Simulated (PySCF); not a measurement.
**Computed and published core binding energies of `[C-]#[O+]`**

What was measured (core binding energies): C 1s of C1 296.21 eV [2]; C 1s of C1 296.23 eV [3]; C 1s of C1 296.23 eV [4]; C 1s of C1 296.23 eV [5]; C 1s of C1 296.24 eV [6]. Sources and the comparison follow the method.

Compound: CO.
Structure used (PBE0-D3(BJ)/def2-SVP), in Å, numbered top down from 1:
```xyz
2
CO angstrom
C      0.587   -0.080    0.007
O     -0.538   -0.007   -0.029
```

Method used: delta-SCF UKS SCAN, pcX-2 on the ionised atom, pcseg-1 elsewhere, spin-free X2C in PySCF 2.14.0. Vertical ΔSCF values, vacuum level as zero.

```json
{"atom": "C1", "environment": "carbon bonded to O", "level": "C 1s", "this calculation (eV)": "296.32", "reference (eV)": "296.18", "difference (eV)": "+0.14", "source": "[1]"}
{"atom": "C1", "environment": "carbon bonded to O", "level": "C 1s", "this calculation (eV)": "296.32", "reference (eV)": "296.21", "difference (eV)": "+0.11", "source": "[2]"}
{"atom": "C1", "environment": "carbon bonded to O", "level": "C 1s", "this calculation (eV)": "296.32", "reference (eV)": "296.23", "difference (eV)": "+0.09", "source": "[3]"}
{"atom": "C1", "environment": "carbon bonded to O", "level": "C 1s", "this calculation (eV)": "296.32", "reference (eV)": "296.23", "difference (eV)": "+0.09", "source": "[4]"}
{"atom": "C1", "environment": "carbon bonded to O", "level": "C 1s", "this calculation (eV)": "296.32", "reference (eV)": "296.23", "difference (eV)": "+0.09", "source": "[5]"}
{"atom": "C1", "environment": "carbon bonded to O", "level": "C 1s", "this calculation (eV)": "296.32", "reference (eV)": "296.24", "difference (eV)": "+0.08", "source": "[6]"}
{"atom": "C1", "environment": "carbon bonded to O", "level": "C 1s", "this calculation (eV)": "296.32", "reference (eV)": "296.26", "difference (eV)": "+0.06", "source": "[7]"}
{"atom": "C1", "environment": "carbon bonded to O", "level": "C 1s", "this calculation (eV)": "296.32", "reference (eV)": "296.35", "difference (eV)": "-0.03", "source": "[8]"}
{"atom": "C1", "environment": "carbon bonded to O", "level": "C 1s", "this calculation (eV)": "296.32", "reference (eV)": "297.60", "difference (eV)": "-1.28", "source": "[9]"}
```

[1] computed, CVS-FCI/ACVQZ, gas; Reference energies for non-relativistic core ionization potentials, arXiv:2604.05920 Note: vertical, non-relativistic; basis ACVQZ (aug-cc-pCVXZ family as the paper defines it).
[2] measured, gas; Zheng, Zhang, Jin, Southworth, Cheng, Phys. Chem. Chem. Phys. 2022, 24, 13587
[3] measured, gas; Wang, Chong, Molecules 2025, 30, 2887 (The role of exchange energy in modeling core-electron binding energies of strongly polar bonds) Note: vertical.
[4] measured, gas; CORE65 (Golze, Keller, Rinke, J. Phys. Chem. Lett. 2020, 11, 1840), as tabulated in Jana, Herbert, J. Chem. Phys. 2023, 158, 094111, SI
[5] measured, gas; Reference energies for non-relativistic core ionization potentials, arXiv:2604.05920
[6] measured, gas; Arias-Martinez, Cunha, Oosterbaan, Lee, Head-Gordon, Phys. Chem. Chem. Phys. 2022, 24, 20728 (arXiv:2204.13056)
[7] computed, CVS-FCI/ACVTZ, gas; Reference energies for non-relativistic core ionization potentials, arXiv:2604.05920 Note: vertical, non-relativistic; basis ACVTZ (aug-cc-pCVXZ family as the paper defines it).
[8] computed, CVS-ΔCCSD(T)+ΔCVS, SFX2C-1e, CBS(cc-pCVXZ, X=T,Q,5), gas; Zheng, Zhang, Jin, Southworth, Cheng, Phys. Chem. Chem. Phys. 2022, 24, 13587
[9] computed, CVS-FCI/ACVDZ, gas; Reference energies for non-relativistic core ionization potentials, arXiv:2604.05920 Note: vertical, non-relativistic; basis ACVDZ (aug-cc-pCVXZ family as the paper defines it).

Problem. How far is it from the measured entries?

Solution. Over the 3 different measured values (1 distinct line) the mean signed difference is +0.09 eV, the mean unsigned one 0.09 eV and the largest 0.11 eV; the computed references in the table aren't counted. The calculation is vertical and has no vibrational structure, and measured positions depend on the energy calibration.

Problem. What does the calculation give for the levels without a reference value here?

Solution. O2 O 1s 542.49 eV.

Geometry: PBE0-D3(BJ)/def2-SVP; no solvent, vibrations or thermal averaging.

The PySCF run behind this (2 atoms in its input) took 1.7 s on one thread of Arm Neoverse N1, with a peak memory of 0.28 GiB. The host was shared, so the time is rough.
